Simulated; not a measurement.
# LiSi (doublet): the correlation ladder at distance Si1–Li2 = 3.869 Å, aug-cc-pVDZ, part 2 of 2

Gaussian basis; aug-cc-pVDZ, core rule «outside noble gas», up to 6 orbitals frozen. Earlier steps stand in the parts before.

## (8) CCSDT(Q) on UHF

The input, in.yaml:

```yaml
crystal:
  periodic: [false, false, false]
  atoms:
    - {symbol: Si, position_ang: [0.000000, 0.000000, 0.000000]}
    - {symbol: Li, position_ang: [0.000000, 0.000000, 3.869000]}
basis:
  gaussian: {orbitals: aug-cc-pVDZ}
magnetization: {spin_polarized: true, initial_magnetization: 1}
correlation: {method: ccsdt_q, electrons: outside_noble_gas}
```

On the command line:

```
$ dft run in.yaml --threads 1 --pin off --events-out ev --progress --plain --max-ram 2393MiB
```

Standard output, cut to the lines that bear on the results:

```text
Functional definition: HF
  name "HF"
  cite "Fock, Z. Phys. 61, 126 (1930) doi:10.1007/BF01340294"
  parent pbe
[...]
840 factors; integrals over basis functions are off by at most 1.9e-7 eV
[...]
mean field -8062.34447590 eV, -296.2856946360 hartree, gradient 8.4e-9 eV, S^2 1.719309; 38 other end points of the search recorded, 0 dependent functions left out
determinant -8062.34447590 eV, -296.2856946360 hartree, with singles and doubles -8064.31930309 eV, -296.3582681965 hartree
determinant -8062.34253175 eV, -296.2856231898 hartree, with singles and doubles -8064.29256485 eV, -296.3572855846 hartree
determinant -8062.34179485 eV, -296.2855961092 hartree, with singles and doubles -8064.32349183 eV, -296.3584221300 hartree
determinant -8062.08360719 eV, -296.2761078876 hartree, with singles and doubles -8064.06021584 eV, -296.3487469159 hartree
[...]
determinant -8062.08360719 eV, -296.2761078876 hartree, with singles and doubles -8064.09886592 eV, -296.3501672802 hartree
determinant -8062.05314938 eV, -296.2749885838 hartree, with singles and doubles -8064.14276855 eV, -296.3517806720 hartree
determinant -8061.80727742 eV, -296.2659529559 hartree, with singles and doubles -8064.26713027 eV, -296.3563508807 hartree
6 core orbitals not correlated: weight in the atoms' cores, before any rotation towards them, 1.000 or more for the frozen orbitals, at most 0.000 for the correlated occupied ones
reference -8062.34179485 eV, -296.2855961092 hartree; 3, 2 occupied and 41, 42 virtual orbitals, 840 factors
second order -1.36073507 eV of doubles, -0.00000000 eV of singles
cycle   1  -1.73631950 eV  change   -3.8e-1 eV  update   7.1e-2
[...]
cycle  42  -2.13673656 eV  change   -6.0e-8 eV  update   1.1e-7
perturbative correction -0.00920451 eV, -0.0003382594 hartree
Total energy: -8064.48773592 eV, -296.3644579890 hartree
```

It took 42 s on 1 thread of Arm Neoverse V1, shared host.

From the report: ⟨S²⟩ of the determinant 1.653 (pure doublet: 0.75); correlation -2.1459 eV; T1 0.126; largest double amplitude 0.15. The determinant of CCSDT(Q) (⟨S²⟩ 1.65) is far from a pure spin state, so its energy mixes those of several spin states; high orders of coupled cluster remove much of that, low ones don't.

## (9) CASSCF and MRCISD+Q, 3 electrons in 3 orbitals

The input, in.yaml:

```yaml
crystal:
  periodic: [false, false, false]
  atoms:
    - {symbol: Si, position_ang: [0.000000, 0.000000, 0.000000]}
    - {symbol: Li, position_ang: [0.000000, 0.000000, 3.869000]}
basis:
  gaussian: {orbitals: aug-cc-pVDZ}
magnetization: {spin_polarized: false, initial_magnetization: 1}
correlation: {method: fic_mrcisd_q, electrons: outside_noble_gas, active_space: {window: {electrons: 3, orbitals: 3}}}
```

Same command.

Standard output, cut to the lines that bear on the results:

```text
Functional definition: HF
  name "HF"
  cite "Fock, Z. Phys. 61, 126 (1930) doi:10.1007/BF01340294"
  parent pbe
[...]
478 factors; integrals over basis functions are off by at most 4.8e-4 eV
[...]
mean field -8061.38491825 eV, -296.2504315426 hartree, gradient 9.4e-7 eV, S^2 0.750000; 16 other end points of the search recorded, 0 dependent functions left out
reference -8061.38491825 eV, -296.2504315426 hartree; 9, 8 occupied and 41, 42 virtual orbitals, 478 factors
state -8062.34705693 eV, -296.2857894872 hartree
contracted CI cycle   1: correlation 0.00000000 eV, 0.0000000000 hartree, residual 7.70e0 eV
contracted CI cycle   2: correlation -1.93051935 eV, -0.0709452774 hartree, residual 1.29e0 eV
contracted CI cycle   3: correlation -1.99985361 eV, -0.0734932648 hartree, residual 4.13e-1 eV
contracted CI cycle   4: correlation -2.00722321 eV, -0.0737640925 hartree, residual 1.33e-1 eV
contracted CI cycle   5: correlation -2.00797396 eV, -0.0737916819 hartree, residual 5.14e-2 eV
contracted CI cycle   6: correlation -2.00815787 eV, -0.0737984406 hartree, residual 3.78e-2 eV
contracted CI cycle   7: correlation -2.00824686 eV, -0.0738017110 hartree, residual 2.15e-2 eV
contracted CI cycle   8: correlation -2.00826564 eV, -0.0738024011 hartree, residual 7.77e-3 eV
contracted CI cycle   9: correlation -2.00826806 eV, -0.0738024899 hartree, residual 2.96e-3 eV
contracted CI cycle  10: correlation -2.00826843 eV, -0.0738025035 hartree, residual 1.14e-3 eV
contracted CI cycle  11: correlation -2.00826849 eV, -0.0738025057 hartree, residual 5.03e-4 eV
state -8062.34705693 eV, -296.2857894872 hartree; corrected -8064.51974831 eV, -296.3656344224 hartree
Total energy: -8064.51974831 eV, -296.3656344224 hartree
```

Wall time 2.6 s (1 thread of Arm Neoverse V1, shared host).

From the report: 5 determinants; active occupations 1.55, 1.00, 0.45.

## (10) CASSCF and NEVPT2, 3 electrons in 3 orbitals

in.yaml: that of step 9 with these lines changed.

```diff
@@ -8,2 +8,2 @@
 magnetization: {spin_polarized: false, initial_magnetization: 1}
-correlation: {method: fic_mrcisd_q, electrons: outside_noble_gas, active_space: {window: {electrons: 3, orbitals: 3}}}
+correlation: {method: sc_nevpt2, electrons: outside_noble_gas, active_space: {window: {electrons: 3, orbitals: 3}}}
```

Same command.

Standard output, cut to the lines that bear on the results:

```text
Functional definition: HF
  name "HF"
  cite "Fock, Z. Phys. 61, 126 (1930) doi:10.1007/BF01340294"
  parent pbe
[...]
478 factors; integrals over basis functions are off by at most 4.8e-4 eV
[...]
mean field -8061.38491825 eV, -296.2504315426 hartree, gradient 9.4e-7 eV, S^2 0.750000; 16 other end points of the search recorded, 0 dependent functions left out
reference -8061.38491825 eV, -296.2504315426 hartree; 9, 8 occupied and 41, 42 virtual orbitals, 478 factors
state -8062.34705693 eV, -296.2857894872 hartree
state -8062.34705693 eV, -296.2857894872 hartree; corrected -8063.86315694 eV, -296.3415051349 hartree
Total energy: -8063.86315694 eV, -296.3415051349 hartree
```

Run time: 2.3 s. Hardware: 1 thread of Arm Neoverse V1, shared host.

From the report: 5 determinants; active occupations 1.55, 1.00, 0.45.

## (11) Full CI

in.yaml: that of step 10 with these lines changed.

```diff
@@ -8,2 +8,2 @@
 magnetization: {spin_polarized: false, initial_magnetization: 1}
-correlation: {method: sc_nevpt2, electrons: outside_noble_gas, active_space: {window: {electrons: 3, orbitals: 3}}}
+correlation: {method: fci, electrons: outside_noble_gas}
```

Launched as before.

Standard output, cut to the lines that bear on the results:

```text
Functional definition: HF
  name "HF"
  cite "Fock, Z. Phys. 61, 126 (1930) doi:10.1007/BF01340294"
  parent pbe
[...]
840 factors; integrals over basis functions are off by at most 1.9e-7 eV
[...]
mean field -8061.38491895 eV, -296.2504315684 hartree, gradient 9.5e-7 eV, S^2 0.750000; 16 other end points of the search recorded, 0 dependent functions left out
[...]
determinant -8061.38491895 eV, -296.2504315684 hartree, with singles and doubles -8064.27955748 eV, -296.3568075725 hartree
determinant -8060.77108304 eV, -296.2278735149 hartree, with singles and doubles -8063.31572819 eV, -296.3213874993 hartree
determinant -8058.53995866 eV, -296.1458812061 hartree, with singles and doubles -8060.93321844 eV, -296.2338318809 hartree
unrestricted determinant -8062.34447590 eV, -296.2856946359 hartree, S^2 1.7193
6 core orbitals not correlated: weight in the atoms' cores, before any rotation towards them, 1.000 or more for the frozen orbitals, at most 0.000 for the correlated occupied ones
reference -8061.38491895 eV, -296.2504315684 hartree; 3, 2 occupied and 41, 42 virtual orbitals, 840 factors
state -8064.48916382 eV, -296.3645104632 hartree
Total energy: -8064.48916382 eV, -296.3645104632 hartree
```

Run time: 2.6 min. Hardware: 1 thread of Arm Neoverse V1, shared host; peak memory 0.69 GiB.

From the report: 3,131,940 determinants, symmetry B1.

## (12) Natural occupations

Natural occupations of the FCI state about the gap (report; correlated orbitals 1 to 10): 1.908, 1.622, 0.979, 0.329, 0.059, 0.017, 0.017, 0.014, 0.010, 0.009. The count of effectively unpaired electrons, Σ n²(2 − n)², is 1.72; a single determinant of this spin has 1.

## (13) All levels against the top one

The yardstick is full CI for this spin, exact in this basis with these frozen cores. Rows without a time are mean-field rows or come out of runs for another level: lower rungs of the coupled-cluster runs, CASSCF and MRCISD of the multireference runs, or the Hartree-Fock search. The times of RCCSD(T), UCCSD(T) include forces.

Differences are taken before rounding.

```tsv
method	energy from the lowest ROHF (meV)	from FCI (meV)	time
ROHF	0.0	+3104.2	
UHF	-959.6	+2144.7	2.3 s
RMP2	-2102.4	+1001.8	
UMP2	-2317.6	+786.6	
CISD	-2709.0	+395.2	2.2 s
RCCSD	-2900.6	+203.7	
UCCSD	-2955.3	+149.0	
RCCSD(T)	-3043.2	+61.0	10 s
UCCSD(T)	-3021.7	+82.5	18 s
BCCD(T)	-3031.6	+72.7	9 s
RCCSDT	-3089.3	+14.9	
UCCSDT	-3093.6	+10.6	
RCCSDT(Q)	-3102.9	+1.3	27 s
UCCSDT(Q)	-3102.8	+1.4	42 s
CASSCF pair	-962.1	+2142.1	
NEVPT2 pair	-2478.2	+626.0	2.3 s
MRCISD pair	-2970.4	+133.8	
MRCISD+Q pair	-3134.8	-30.6	2.6 s
FCI	-3104.2	0	2.6 min
```

Among the levels timed on like hardware and quicker than the yardstick, those that no quicker one beats, quickest first: CISD (2.2 s, +395.2 meV); MRCISD+Q pair (2.6 s, -30.6 meV); RCCSDT(Q) (27 s, +1.3 meV).

## (14) Summary of results

This closing draws on all 2 parts.

```
                         quantity                                                value
          FCI from the ROHF energy                                           -3.1042 eV
                    RMP2 from FCI                                          +1001.8 meV
                    UMP2 from FCI                                           +786.6 meV
                   RCCSD from FCI                                           +203.7 meV
                RCCSD(T) from FCI                                            +61.0 meV
                UCCSD(T) from FCI                                            +82.5 meV
               RCCSDT(Q) from FCI                                             +1.3 meV
               UCCSDT(Q) from FCI                                             +1.4 meV
             NEVPT2 pair from FCI                                           +626.0 meV
           MRCISD+Q pair from FCI                                            -30.6 meV
levels within 1 kcal/mol (43 meV)  RCCSDT, UCCSDT, RCCSDT(Q), UCCSDT(Q), MRCISD+Q pair
                    T1 diagnostic                                                0.099
   effectively unpaired electrons                                                 1.72
```

RCCSD(T) misses by +61.0 meV, 2.0 % of the correlation energy. CCSD(T) misses by +61.0 meV on the restricted determinant and by +82.5 meV on the unrestricted one; the two need not hold the same state or core. MRCISD+Q pair falls below full CI: the +Q correction isn't variational, and the cores differ from full CI's. The occupations show static correlation (1.72 effectively unpaired electrons where one determinant has 1). Of the multireference levels listed MRCISD+Q pair comes nearest in total energy (-30.6 meV), which doesn't show that its space is the better one. These misses are within one basis, not against nature; the frozen cores of restricted and unrestricted runs differ, which can shift their rows.

Levels on UHF freeze UHF's core orbitals, full CI those of ROHF, so the U rows can settle a little off it for that reason alone.

With open shells the CI space here admits some higher excitations, so it is larger than plain CISD.

RCCSDT(Q) reaches 1.3 meV from the reference in 27 s, where FCI took 2.6 min; the quickest level in the cost chart, CISD, takes 2.2 s and misses by 395.2 meV.
